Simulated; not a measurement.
System: zinc-blende ZnTe. Method: r²SCAN50 (PAW).

Numerical settings: plane-wave cutoff 520 eV, 8×8×8 k mesh, Fermi–Dirac smearing 0.01 eV, scalar-relativistic PAW data made under PBE.

The direct gap at Γ against volume; x = 100 ln(V/28.420 Å³). One gap is withheld.

```json
[
 {"V (Å³/atom)": "26.999", "x": "-5.13", "gap (eV)": "4.973"},
 {"V (Å³/atom)": "27.709", "x": "-2.53", "gap (eV)": "4.813"},
 {"V (Å³/atom)": "28.039", "x": "-1.35", "gap (eV)": "4.741"},
 {"V (Å³/atom)": "28.420", "x": "0.00", "gap (eV)": "4.659"},
 {"V (Å³/atom)": "29.130", "x": "2.47", "gap (eV)": "4.511"},
 {"V (Å³/atom)": "29.841", "x": "4.88", "gap (eV)": "?"}
]
```

Fit a straight line to the rows shown, give the volume deformation potential and predict the withheld gap.

Means of the 5 rows: x̄ = -1.308, ȳ = 4.7394 eV. Σ(x − x̄)(y − ȳ) = -1.9509 and Σ(x − x̄)² = 32.087, so the slope is -0.0608 eV per unit of x, and dE_g/d ln V = -6.1 eV. At x = 4.88: 4.7394 + (-0.0608) × (4.88 − (-1.308)) = 4.363 eV. The run gives 4.367 eV, 0.004 eV above the line.

Measured, for comparison: band gap 2.43 eV (zero-point renormalisation of 40 meV (experimental, the table's column) added back here, direct; inputs from Miglio et al. (2020), arXiv:2011.12765).

Spin–orbit coupling is not included; with these elements it can move the gap by several tenths of an eV or more.
